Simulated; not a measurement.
CH4NOS (charge +1), closed shell: a pair in one relaxed arrangement.

in.yaml

```yaml
crystal:
  periodic: [false, false, false]
  atoms:
    - {symbol: N, position_ang: [0.010480, 0.008230, -1.423310]}
    - {symbol: H, position_ang: [0.954860, 0.396784, -1.456722]}
    - {symbol: H, position_ang: [-0.268861, -0.161373, -0.429801]}
    - {symbol: H, position_ang: [-0.009535, -0.874305, -1.938150]}
    - {symbol: H, position_ang: [-0.641757, 0.666773, -1.853636]}
    - {symbol: O, position_ang: [0.933755, 0.553102, 3.027165]}
    - {symbol: C, position_ang: [0.093366, 0.052570, 2.437419]}
    - {symbol: S, position_ang: [-1.072407, -0.641880, 1.637135]}
basis:
  gaussian: {orbitals: def2-SVP}
total_charge: 1
hamiltonian: {xc: pbe, dispersion: d4}
```

Launched with

```bash
dft run in.yaml --threads 4 --pin off --events-out ev --progress --plain --max-ram 9574MiB
```

Output of the program:

```
Functional definition: PBE
  name "PBE"
  cite "Perdew, Burke & Ernzerhof, Phys. Rev. Lett. 77, 3865 (1996) doi:10.1103/PhysRevLett.77.3865"
  parent pbe
  parameter kappa = 0.804
  parameter beta = 0.06672455060314922
  exchange = pbe_x(kappa = kappa, mu = beta*pi^2/3)
  correlation = pbe_c(beta = beta)
910 factors; their error is unknown
mean field evaluation 1: about -15428.8661 eV, gradient 1.0e2 eV
mean field evaluation 2: about -15226.6513 eV, gradient 2.3e2 eV
mean field evaluation 4: about -15451.2704 eV, gradient 1.5e1 eV
mean field evaluation 8: about -15451.6532 eV, gradient 8.9e-1 eV
mean field evaluation 16: about -15451.6099 eV, gradient 1.9e-4 eV
mean field -15451.60989778 eV, -567.8361902661 hartree, gradient 3.8e-5 eV, S^2 0.000000; 0 other end points of the search recorded, 0 dependent functions left out
reference -15451.60992396 eV, -567.8361912280 hartree; 20, 20 occupied and 60, 60 virtual orbitals, 910 factors
Total energy: -15451.70516413 eV, -567.8396912398 hartree
```

The lines “mean field evaluation” count trial sets of orbitals through the whole run, from several starts and some on an approximate energy, so they need not fall steadily or lie above the final value.

The run took about 0.5 s on 4 CPU threads of an Intel Xeon Platinum 8488C (shared host).
